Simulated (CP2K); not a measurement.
**C2H7N (dimethylamine) at PBE0/TZV2P-MOLOPT-PBE0-GTH (core potential)**

What is the energy change on altering one bond length of C2H7N (dimethylamine) at PBE0/TZV2P-MOLOPT-PBE0-GTH (core potential)? 

Program for the calculation: CP2K 2026.2.

**The experiment to reproduce.**

From NIST CCCBDB, for the gas: dipole moment 1.03 D.

How close the calculation comes is told below.

## Step 1: The structure to begin with

C2H7N has 10 atoms, charge 0, and is taken as a singlet. SMILES: `CNC`. The shape is that of a PBE0-D4/def2-TZVP optimisation.

Bond lengths: C1–N2 1.445 Å, N2–C3 1.445 Å, C1–H4 1.092 Å, C1–H5 1.094 Å, C1–H6 1.104 Å, N2–H7 1.011 Å, C3–H8 1.094 Å, C3–H9 1.092 Å, C3–H10 1.104 Å. Some angles: C1–N2–C3 112.8°, C1–N2–H7 109.8°, C3–N2–H7 109.8°, N2–C1–H4 110.0°, N2–C1–H5 109.4°, N2–C1–H6 114.0°, N2–C3–H8 109.4°, N2–C3–H9 110.0°, N2–C3–H10 114.0°, H4–C1–H5 107.5°.

## Step 2: A single-point energy at PBE0/TZV2P-MOLOPT-PBE0-GTH (core potential)

The input, molecule.inp:

```
&FORCE_EVAL
  METHOD QS
  &DFT
    BASIS_SET_FILE_NAME BASIS_MOLOPT_UZH
    BASIS_SET_FILE_NAME BASIS_ADMM_UZH
    POTENTIAL_FILE_NAME POTENTIAL_UZH
    &QS
      METHOD GPW
      EPS_DEFAULT 1.0E-10
    &END QS
    # plane-wave cutoff in Ry
    &MGRID
      CUTOFF 400
      REL_CUTOFF 50
      NGRIDS 4
    &END MGRID
    # cluster boundary conditions
    &POISSON
      PERIODIC NONE
      POISSON_SOLVER MULTIPOLE
    &END POISSON
    &SCF
      SCF_GUESS ATOMIC
      EPS_SCF 1.0E-06
      MAX_SCF 100
      ADDED_MOS 3
      &DIAGONALIZATION
        ALGORITHM STANDARD
      &END DIAGONALIZATION
      &MIXING
        METHOD DIRECT_P_MIXING
        ALPHA 0.4
      &END MIXING
    &END SCF
    &XC
      &XC_FUNCTIONAL
        &PBE
          SCALE_X 0.75
          SCALE_C 1.0
        &END PBE
      &END XC_FUNCTIONAL
      &HF
        FRACTION 0.25
        &SCREENING
          EPS_SCHWARZ 1.0E-09
        &END SCREENING
        &MEMORY
          MAX_MEMORY 1050
        &END MEMORY
      &END HF
    &END XC
    &AUXILIARY_DENSITY_MATRIX_METHOD
      ADMM_TYPE ADMMS
      EXCH_CORRECTION_FUNC PBEX
    &END AUXILIARY_DENSITY_MATRIX_METHOD
    &PRINT
      &MOMENTS
        PERIODIC F
        REFERENCE COM
        MAX_MOMENT 1
      &END MOMENTS
      &MO ON
        ENERGIES T
        OCCUPATION_NUMBERS T
        NDIGITS 6
        &EACH
          QS_SCF 0
        &END EACH
        ADD_LAST NUMERIC
      &END MO
      &HIRSHFELD OFF
      &END HIRSHFELD
    &END PRINT
  &END DFT
  # structure
  &SUBSYS
    # vacuum box
    &CELL
      ABC 10.5 9.6 10.1
      PERIODIC NONE
    &END CELL
    &COORD
      C      4.541750     5.207150     4.299700
      N      4.938550     4.625450     5.561000
      C      6.344250     4.295950     5.607000
      H      3.487850     5.490350     4.334500
      H      4.657750     4.465050     3.504000
      H      5.130050     6.094950     4.009600
      H      4.709350     5.256750     6.317100
      H      6.556750     3.505050     4.881400
      H      6.605850     3.914150     6.596000
      H      7.012150     5.143550     5.374700
    &END COORD
    &KIND C
      BASIS_SET ORB TZV2P-MOLOPT-PBE0-GTH-q4
      BASIS_SET AUX_FIT admm-tzp-q4
      POTENTIAL GTH-PBE0-q4
    &END KIND
    &KIND N
      BASIS_SET ORB TZV2P-MOLOPT-PBE0-GTH-q5
      BASIS_SET AUX_FIT admm-tzp-q5
      POTENTIAL GTH-PBE0-q5
    &END KIND
    &KIND H
      BASIS_SET ORB TZV2P-MOLOPT-PBE0-GTH-q1
      BASIS_SET AUX_FIT admm-tzp-q1
      POTENTIAL GTH-PBE0-q1
    &END KIND
  &END SUBSYS
&END FORCE_EVAL

&GLOBAL
  PROJECT molecule
  RUN_TYPE ENERGY
  PRINT_LEVEL MEDIUM
&END GLOBAL
```

Command:

```sh
$ OMP_NUM_THREADS=1 cp2k.psmp -i molecule.inp -o molecule.out
```

The program printed:

```text
CP2K| version string:                                       CP2K version 2026.2
[...]
 GLOBAL| Method name                                                        CP2K
[...]
 GLOBAL| Run type                                                         ENERGY
[...]
 DFT| Spin restricted Kohn-Sham (RKS) calculation                            RKS
 DFT| Multiplicity                                                             1
[...]
 DFT| Charge                                                                   0
[...]
 FUNCTIONAL| PBE:
 QS| Method:                                                                 GPW
[...]
 QS| Density cutoff [a.u.]:                                                200.0
[...]
 QS| Relative density cutoff [a.u.]:                                        25.0
[...]
                             - Atoms:                                         10
[...]
                             - Spherical basis functions:                    185
[...]
 Number of electrons:                                                         20
[...]
     1 P_Mix/Diag. 0.40E+00    4.3     2.81117597       -22.9901550209 -2.30E+01
[...]
    15 DIIS/Diag.  0.10E-05    2.8     0.00000077       -25.4837047700 -3.48E-13
  *** SCF run converged in    15 steps ***
[...]
  Overlap energy of the core charge distribution:               0.00000190394850
  Self energy of the core charge distribution:                -61.21492819833897
  Core Hamiltonian energy:                                     19.24856181012743
  Hartree energy:                                              25.06927625851776
  Exchange-correlation energy:                                 -6.60706451880950
  Hartree-Fock Exchange energy:                                -1.97955202547033
  Total energy:                                               -25.48370477002512
[...]
                     Mulliken Population Analysis
 #  Atom  Element  Kind  Atomic population                           Net charge
       1     C        1          4.082489                             -0.082489
       2     N        2          5.161141                             -0.161141
       3     C        1          4.082586                             -0.082586
       4     H        3          0.943004                              0.056996
       5     H        3          0.951466                              0.048534
       6     H        3          0.976887                              0.023113
       7     H        3          0.930833                              0.069167
       8     H        3          0.951498                              0.048502
       9     H        3          0.943092                              0.056908
      10     H        3          0.977006                              0.022994
 # Total charge                             20.000000                  0.000000
[...]
  Dipole moment [Debye]
    X=  0.4210922E+00 Y=  0.9159635E+00 Z=  0.5437078E-01  Total=      1.0095861
 ENERGY| Total FORCE_EVAL ( QS ) energy [hartree]            -25.483704770025117
[...]
```

Run time: 45 s. Hardware: 1 thread of Arm Neoverse V1, shared host; peak memory 0.96 GiB.

## Step 3: The distorted shape at the same level

The input, job.inp:

```
&GLOBAL
    PROJECT_NAME job
    RUN_TYPE ENERGY
    PRINT_LEVEL MEDIUM
&END GLOBAL

&FORCE_EVAL
    METHOD QUICKSTEP
    &DFT
        BASIS_SET_FILE_NAME BASIS_MOLOPT_UZH
        BASIS_SET_FILE_NAME BASIS_ADMM_UZH
        POTENTIAL_FILE_NAME POTENTIAL_UZH
        CHARGE 0
        MULTIPLICITY 1
        ! Quickstep
        &QS
            METHOD GPW
            EPS_DEFAULT 1.0E-10
        &END QS
        ! real-space grids
        &MGRID
            CUTOFF 400
            REL_CUTOFF 50
            NGRIDS 4
        &END MGRID
        ! no periodic images
        &POISSON
            PERIODIC NONE
            POISSON_SOLVER MULTIPOLE
        &END POISSON
        ! SCF settings
        &SCF
            SCF_GUESS ATOMIC
            EPS_SCF 1.0E-06
            MAX_SCF 80
            ADDED_MOS 10
            &DIAGONALIZATION
                ALGORITHM STANDARD
            &END DIAGONALIZATION
            &MIXING
                METHOD DIRECT_P_MIXING
                ALPHA 0.4
            &END MIXING
        &END SCF
        &XC
            &XC_FUNCTIONAL
                &PBE
                    SCALE_X 0.75
                    SCALE_C 1.0
                &END PBE
            &END XC_FUNCTIONAL
            ! exact exchange
            &HF
                FRACTION 0.25
                &SCREENING
                    EPS_SCHWARZ 1.0E-09
                    SCREEN_ON_INITIAL_P F
                &END SCREENING
                &INTERACTION_POTENTIAL
                    POTENTIAL_TYPE COULOMB
                &END INTERACTION_POTENTIAL
                &MEMORY
                    MAX_MEMORY 1050
                &END MEMORY
            &END HF
        &END XC
        &AUXILIARY_DENSITY_MATRIX_METHOD
            ADMM_TYPE ADMMS
            EXCH_CORRECTION_FUNC PBEX
        &END AUXILIARY_DENSITY_MATRIX_METHOD
        ! extra output
        &PRINT
            &MOMENTS
                PERIODIC F
                REFERENCE COM
                MAX_MOMENT 1
            &END MOMENTS
            &MO ON
                ENERGIES T
                OCCUPATION_NUMBERS T
                NDIGITS 6
                &EACH
                    QS_SCF 0
                &END EACH
                ADD_LAST NUMERIC
            &END MO
            &HIRSHFELD OFF
            &END HIRSHFELD
        &END PRINT
    &END DFT
    &SUBSYS
        ! box in angstrom
        &CELL
            ABC [angstrom] 10.9 9.6 10.1
            PERIODIC NONE
        &END CELL
        &COORD
            C     -1.190667    -0.016522    -0.632644
            N     -0.793867    -0.598222     0.628656
            C      0.611833    -0.927722     0.674656
            H     -2.244567     0.266678    -0.597844
            H     -1.074667    -0.758622    -1.428344
            H     -0.602367     0.871278    -0.922744
            H     -1.023067     0.033078     1.384756
            H      0.824333    -1.718622    -0.050944
            H      0.873433    -1.309522     1.663656
            H      1.613700     0.343700     0.326200
        &END COORD
        &TOPOLOGY
            &CENTER_COORDINATES
            &END CENTER_COORDINATES
        &END TOPOLOGY
        &KIND C
            BASIS_SET ORB TZV2P-MOLOPT-PBE0-GTH-q4
            BASIS_SET AUX_FIT admm-tzp-q4
            POTENTIAL GTH-PBE0-q4
        &END KIND
        &KIND N
            BASIS_SET ORB TZV2P-MOLOPT-PBE0-GTH-q5
            BASIS_SET AUX_FIT admm-tzp-q5
            POTENTIAL GTH-PBE0-q5
        &END KIND
        &KIND H
            BASIS_SET ORB TZV2P-MOLOPT-PBE0-GTH-q1
            BASIS_SET AUX_FIT admm-tzp-q1
            POTENTIAL GTH-PBE0-q1
        &END KIND
    &END SUBSYS
&END FORCE_EVAL
```

Command:

```sh
$ OMP_NUM_THREADS=1 cp2k.psmp -i job.inp -o job.out
```

The program printed, cut to the lines that bear on the results:

```text
CP2K| version string:                                       CP2K version 2026.2
[...]
 GLOBAL| Method name                                                        CP2K
[...]
 GLOBAL| Run type                                                         ENERGY
[...]
 DFT| Spin restricted Kohn-Sham (RKS) calculation                            RKS
 DFT| Multiplicity                                                             1
[...]
 DFT| Charge                                                                   0
[...]
 FUNCTIONAL| PBE:
 QS| Method:                                                                 GPW
[...]
 QS| Density cutoff [a.u.]:                                                200.0
[...]
 QS| Relative density cutoff [a.u.]:                                        25.0
[...]
                             - Atoms:                                         10
[...]
                             - Spherical basis functions:                    185
[...]
 Number of electrons:                                                         20
[...]
     1 P_Mix/Diag. 0.40E+00    4.1     2.07866809       -23.1954665530 -2.32E+01
[...]
    16 DIIS/Diag.  0.58E-06    2.7     0.00000038       -25.4160686482 -1.46E-12
  *** SCF run converged in    16 steps ***
[...]
  Overlap energy of the core charge distribution:               0.00000166027764
  Self energy of the core charge distribution:                -61.21492819833897
  Core Hamiltonian energy:                                     18.89901875961724
  Hartree energy:                                              25.34243552615382
  Exchange-correlation energy:                                 -6.50281914115826
  Hartree-Fock Exchange energy:                                -1.93977725476841
  Total energy:                                               -25.41606864821695
[...]
                     Mulliken Population Analysis
 #  Atom  Element  Kind  Atomic population                           Net charge
       1     C        1          4.079998                             -0.079998
       2     N        2          5.119268                             -0.119268
       3     C        1          4.138803                             -0.138803
[...]
  Dipole moment [Debye]
    X= -0.6205085E+00 Y=  0.3476434E+00 Z=  0.1333161E+00  Total=      0.7236435
 ENERGY| Total FORCE_EVAL ( QS ) energy [hartree]            -25.416068648216953
[...]
```

It took 46 s on 1 thread of Arm Neoverse V1, shared host; peak memory 1 GiB.

## Step 4: Outcome

Level: PBE0/TZV2P-MOLOPT-PBE0-GTH (core potential).

| quantity | value |
| --- | --- |
| first shape: total energy | -25.48370 Eh |
| first shape: dipole moment | 1.01 D |
| first shape: HOMO energy | -6.29 eV |
| first shape: LUMO energy | 2.27 eV |
| first shape: HOMO–LUMO gap | 8.56 eV |
| distorted shape: total energy | -25.41607 Eh |
| distorted shape: dipole moment | 0.72 D |
| distorted shape: HOMO energy | -6.50 eV |
| distorted shape: LUMO energy | 0.64 eV |
| distorted shape: HOMO–LUMO gap | 7.14 eV |
| energy change with the C3–H10 bond stretched from 1.104 to 1.656 Å | 1.840 eV |

In words: With the C3–H10 bond stretched from 1.104 to 1.656 Å the energy rises by 1.84 eV (42 kcal/mol). Experiment gives 1.03 D for the dipole moment (NIST CCCBDB), so the computed value is 0.02 D (2.0 %) too low.
